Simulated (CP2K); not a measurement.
# B3LYP/6-31G(d) (spherical functions) run of CH2Cl2 (dichloromethane)

Aim: the energy change on altering one bond length of CH2Cl2 (dichloromethane) at B3LYP/6-31G* (spherical functions), from 2 runs. 

Program for the calculation: CP2K 2026.2.

5 further runs of the same task are left out: 5 that didn't finish.

**What was measured.**

From NIST CCCBDB, for the gas: dipole moment 1.6 D.

The results are compared with them further down.

## 1. Starting point

CH2Cl2 has 5 atoms, charge 0, and is taken as a singlet. SMILES: `ClCCl`. The coordinates come from a PBE0-D4/def2-TZVP relaxation.

Bond lengths: Cl1–C2 1.762 Å, C2–Cl3 1.762 Å, C2–H4 1.086 Å, C2–H5 1.086 Å. Angles: Cl1–C2–Cl3 112.9°, Cl1–C2–H4 108.1°, Cl1–C2–H5 108.1°, Cl3–C2–H4 108.1°, Cl3–C2–H5 108.1°, H4–C2–H5 111.4°.

## 2. A single-point energy at B3LYP/6-31G(d) (spherical functions)

job.inp reads:

```
&GLOBAL
  PROJECT job
  RUN_TYPE ENERGY
  PRINT_LEVEL MEDIUM
&END GLOBAL

&FORCE_EVAL
  METHOD QS
  &DFT
    BASIS_SET_FILE_NAME ./6_31gs.basis
    POTENTIAL_FILE_NAME POTENTIAL
    &QS
      METHOD GAPW
      EPS_DEFAULT 1.0E-10
    &END QS
    &MGRID
      CUTOFF 280
      REL_CUTOFF 50
      NGRIDS 4
    &END MGRID
    &POISSON
      PERIODIC NONE
      POISSON_SOLVER MULTIPOLE
    &END POISSON
    &SCF
      SCF_GUESS ATOMIC
      EPS_SCF 1.0E-07
      MAX_SCF 150
      ADDED_MOS 10
      &DIAGONALIZATION
        ALGORITHM STANDARD
      &END DIAGONALIZATION
      &MIXING
        METHOD DIRECT_P_MIXING
        ALPHA 0.4
      &END MIXING
    &END SCF
    &XC
      &XC_FUNCTIONAL
        &HYB_GGA_XC_B3LYP
        &END HYB_GGA_XC_B3LYP
      &END XC_FUNCTIONAL
      &HF
        FRACTION 0.2
        &SCREENING
          EPS_SCHWARZ 1.0E-10
        &END SCREENING
        &MEMORY
          MAX_MEMORY 1050
        &END MEMORY
      &END HF
    &END XC
    &PRINT
      &MOMENTS
        PERIODIC F
        REFERENCE COM
        MAX_MOMENT 1
      &END MOMENTS
      &MO ON
        ENERGIES T
        OCCUPATION_NUMBERS T
        NDIGITS 6
        &EACH
          QS_SCF 0
        &END EACH
        ADD_LAST NUMERIC
      &END MO
      &LOWDIN ON
      &END LOWDIN
      &HIRSHFELD OFF
      &END HIRSHFELD
    &END PRINT
  &END DFT
  &SUBSYS
    &CELL
      ABC 9.2 9.3 9
      PERIODIC NONE
    &END CELL
    &COORD
      Cl     1.630750    -0.338670     0.265360
      C     -0.101090    -0.082670     0.062890
      Cl    -0.474220     1.284450    -0.984760
      H     -0.525010    -0.976700    -0.384090
      H     -0.530410     0.113600     1.040610
    &END COORD
    &TOPOLOGY
      &CENTER_COORDINATES
      &END CENTER_COORDINATES
    &END TOPOLOGY
    &KIND Cl
      BASIS_SET 6-31Gs
      POTENTIAL ALL
      LEBEDEV_GRID 194
      RADIAL_GRID 100
    &END KIND
    &KIND C
      BASIS_SET 6-31Gs
      POTENTIAL ALL
      LEBEDEV_GRID 194
      RADIAL_GRID 100
    &END KIND
    &KIND H
      BASIS_SET 6-31Gs
      POTENTIAL ALL
      LEBEDEV_GRID 194
      RADIAL_GRID 100
    &END KIND
  &END SUBSYS
&END FORCE_EVAL
```

Launch:

```sh
$ OMP_NUM_THREADS=1 cp2k.psmp job.inp > job.out
```

Log:

```text
CP2K| version string:                                       CP2K version 2026.2
[...]
 GLOBAL| Method name                                                        CP2K
[...]
 GLOBAL| Run type                                                         ENERGY
[...]
 DFT| Spin restricted Kohn-Sham (RKS) calculation                            RKS
 DFT| Multiplicity                                                             1
[...]
 DFT| Charge                                                                   0
[...]
 FUNCTIONAL| HYB_GGA_XC_B3LYP:
[...]
 QS| Method:                                                                GAPW
[...]
 QS| Density cutoff [a.u.]:                                                140.0
[...]
 QS| Relative density cutoff [a.u.]:                                        25.0
[...]
                             - Atoms:                                          5
[...]
                             - Spherical basis functions:                     54
[...]
 Number of electrons:                                                         42
[...]
     1 P_Mix/Diag. 0.40E+00    3.3     0.42348074      -960.0506618733 -9.60E+02
[...]
    12 DIIS/Diag.  0.16E-06    1.1     0.00000008      -959.6879081635  4.55E-13
  *** SCF run converged in    12 steps ***
[...]
  Overlap energy of the core charge distribution:               0.00000199806158
  Self energy of the core charge distribution:               -429.61854733020857
  Core Hamiltonian energy:                                   -537.44505284145009
  Hartree energy:                                             105.26942865479884
  Exchange-correlation energy:                                 -7.92815795633432
  Hartree-Fock Exchange energy:                               -12.20157190046719
[...]
                     Mulliken Population Analysis
 #  Atom  Element  Kind  Atomic population                           Net charge
       1     Cl       1         17.013010                             -0.013010
       2     C        2          6.453894                             -0.453894
       3     Cl       1         17.014039                             -0.014039
       4     H        3          0.759705                              0.240295
       5     H        3          0.759353                              0.240647
 # Total charge                             42.000000                  0.000000
[...]
  Dipole moment [Debye]
    X= -0.1265559E+01 Y= -0.1041242E+01 Z=  0.7954815E+00  Total=      1.8217065
 ENERGY| Total FORCE_EVAL ( QS ) energy [hartree]           -959.687908163481893
[...]
```

Run time: 17 s. Hardware: 1 thread of Arm Neoverse V1, shared host; peak memory 0.48 GiB.

## 3. The distorted shape

Changes to job.inp since step 2:

```diff
@@ -1,9 +1,3 @@
-&GLOBAL
-  PROJECT job
-  RUN_TYPE ENERGY
-  PRINT_LEVEL MEDIUM
-&END GLOBAL
-
 &FORCE_EVAL
-  METHOD QS
+  METHOD QUICKSTEP
   &DFT
@@ -11,2 +5,4 @@
     POTENTIAL_FILE_NAME POTENTIAL
+    CHARGE 0
+    MULTIPLICITY 1
     &QS
@@ -27,4 +23,4 @@
       EPS_SCF 1.0E-07
-      MAX_SCF 150
-      ADDED_MOS 10
+      MAX_SCF 80
+      ADDED_MOS 3
       &DIAGONALIZATION
@@ -46,3 +42,7 @@
           EPS_SCHWARZ 1.0E-10
+          SCREEN_ON_INITIAL_P F
         &END SCREENING
+        &INTERACTION_POTENTIAL
+          POTENTIAL_TYPE COULOMB
+        &END INTERACTION_POTENTIAL
         &MEMORY
@@ -75,3 +75,3 @@
     &CELL
-      ABC 9.2 9.3 9
+      ABC [angstrom] 9.3 9.9 9.5
       PERIODIC NONE
@@ -79,7 +79,7 @@
     &COORD
-      Cl     1.630750    -0.338670     0.265360
-      C     -0.101090    -0.082670     0.062890
+      Cl     1.817315    -1.022232     0.789186
+      C      0.085475    -0.766232     0.586716
       Cl    -0.474220     1.284450    -0.984760
-      H     -0.525010    -0.976700    -0.384090
-      H     -0.530410     0.113600     1.040610
+      H     -0.338445    -1.660262     0.139736
+      H     -0.343845    -0.569962     1.564436
     &END COORD
@@ -109 +109,7 @@
 &END FORCE_EVAL
+
+&GLOBAL
+  PROJECT_NAME job
+  RUN_TYPE ENERGY
+  PRINT_LEVEL MEDIUM
+&END GLOBAL
```

Launch:

```sh
$ OMP_NUM_THREADS=1 cp2k.psmp job.inp > job.out
```

Log:

```text
CP2K| version string:                                       CP2K version 2026.2
[...]
 GLOBAL| Method name                                                        CP2K
[...]
 GLOBAL| Run type                                                         ENERGY
[...]
 DFT| Spin restricted Kohn-Sham (RKS) calculation                            RKS
 DFT| Multiplicity                                                             1
[...]
 DFT| Charge                                                                   0
[...]
 FUNCTIONAL| HYB_GGA_XC_B3LYP:
[...]
 QS| Method:                                                                GAPW
[...]
 QS| Density cutoff [a.u.]:                                                140.0
[...]
 QS| Relative density cutoff [a.u.]:                                        25.0
[...]
                             - Atoms:                                          5
[...]
                             - Spherical basis functions:                     54
[...]
 Number of electrons:                                                         42
[...]
     1 P_Mix/Diag. 0.40E+00    3.0     0.42819863      -959.6781494899 -9.60E+02
[...]
    17 DIIS/Diag.  0.14E-06    1.2     0.00000006      -959.6084314981 -3.41E-13
  *** SCF run converged in    17 steps ***
[...]
  Overlap energy of the core charge distribution:               0.00000197923015
  Self energy of the core charge distribution:               -429.61854733020857
  Core Hamiltonian energy:                                   -537.82746136111655
  Hartree energy:                                             105.63198438314302
  Exchange-correlation energy:                                 -7.80082632031345
  Hartree-Fock Exchange energy:                               -12.15899726964142
[...]
                     Mulliken Population Analysis
 #  Atom  Element  Kind  Atomic population                           Net charge
       1     Cl       1         16.911132                              0.088868
       2     C        2          6.297322                             -0.297322
       3     Cl       1         17.287871                             -0.287871
       4     H        3          0.752022                              0.247978
       5     H        3          0.751653                              0.248347
 # Total charge                             42.000000                 -0.000000
[...]
  Dipole moment [Debye]
    X=  0.2350354E+00 Y= -0.3350536E+01 Z=  0.2568877E+01  Total=      4.2285295
 ENERGY| Total FORCE_EVAL ( QS ) energy [hartree]           -959.608431498103528
[...]
```

Wall time 23 s (1 thread of Arm Neoverse V1, shared host); peak memory 0.5 GiB.

## 4. What came out

At B3LYP/6-31G* (spherical functions):

```
                                                          quantity          value
                                         first shape: total energy  -959.68791 Eh
                                        first shape: dipole moment         1.82 D
                                          first shape: HOMO energy       -8.35 eV
                                          first shape: LUMO energy       -0.10 eV
                                        first shape: HOMO–LUMO gap        8.25 eV
                                     distorted shape: total energy  -959.60843 Eh
                                    distorted shape: dipole moment         4.23 D
                                      distorted shape: HOMO energy       -7.74 eV
                                      distorted shape: LUMO energy       -4.54 eV
                                    distorted shape: HOMO–LUMO gap        3.20 eV
energy change with the C2–Cl3 bond stretched from 1.762 to 2.643 Å       2.163 eV
```

One bond (distorted shape) is far stretched, which a spin-restricted single reference describes badly; a broken-symmetry solution may lie lower. With the C2–Cl3 bond stretched from 1.762 to 2.643 Å the energy rises by 2.16 eV (209 kJ/mol). The first shape isn't relaxed at this level, so the change isn't measured from a minimum. A restricted reference can't describe the breaking bond well at this length. The measured dipole moment is 1.60 D (NIST CCCBDB); the computed value is 0.22 D (14 %) too high.
